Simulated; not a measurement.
Redistribution: C3H6O + C2H7N → C2H5NO + C3H8

Gas-phase species: C3H6O (acetone) `CC(C)=O`, singlet; C2H7N (ethanamine) `CCN`, singlet; C2H5NO (acetamide) `CC(N)=O`, singlet; C3H8 (propane) `CCC`, singlet. The partners trade CH3 for NH2; both sit on C, so the bond types are kept.

Shapes, held fixed at every level: PBE0-D4/def2-TZVP. Flexible molecules stand in one conformer, not always the lowest. Programs: an electronic-structure code. The zero-point and thermal change to 298 K, harmonic and unscaled (PBE0-D4/def2-TZVP), is +1.5 kJ/mol.

**The experiment to reproduce.** Tabulated heats of formation (Active Thermochemical Tables, CRC Handbook of Chemistry and Physics): C3H6O -216.1 (ATcT); C2H7N -47.5 (CRC); C2H5NO -238.3 (CRC); C3H8 -104.4 (ATcT) kJ/mol, which give ΔH(298 K) = -79.1 kJ/mol.

```tsv
level	kind	ΔH (kJ/mol)	computed − measured
SPW92/def2-TZVPP	LDA	-89.7	-10.6
PBE-D4/def2-TZVPP	GGA	-81.5	-2.4
wB97X-V/def2-TZVPP	range-separated hybrid	-77.6	+1.6
MP2/def2-TZVPP	perturbation theory	-78.4	+0.7
CCSD/def2-SVP	coupled cluster or CI	-76.1	+3.0
CCSD(T)/def2-TZVPP	coupled cluster or CI	-72.6	+6.5
CCSD(T)/CBS estimate	coupled cluster or CI	-72.5	+6.6
```

Nearest: MP2/def2-TZVPP (+0.7); farthest: SPW92/def2-TZVPP (-10.6). 6 of 7 levels lie within 10 kJ/mol. The CBS estimate extrapolates MP2 from def2-TZVPP and def2-QZVPP and adds CCSD(T) − MP2 in the triple-zeta set, cores frozen.

Timing: 28 timed runs behind this (inputs of 9 to 11 atoms) took 0.65 s to 2.3 min of wall time each (median 5.9 s), on 2 to 4 threads of Arm Neoverse V1 (where recorded). Among them: PBE-D4/def2-TZVPP single point (4 runs), 1.2 to 2.9 s each; PBE0-D4/def2-TZVP vibrational analysis (4 runs), 47 s to 2.3 min each. Each time covers all that its run computed. Some hosts were shared, so the times are rough. The program was a development build.
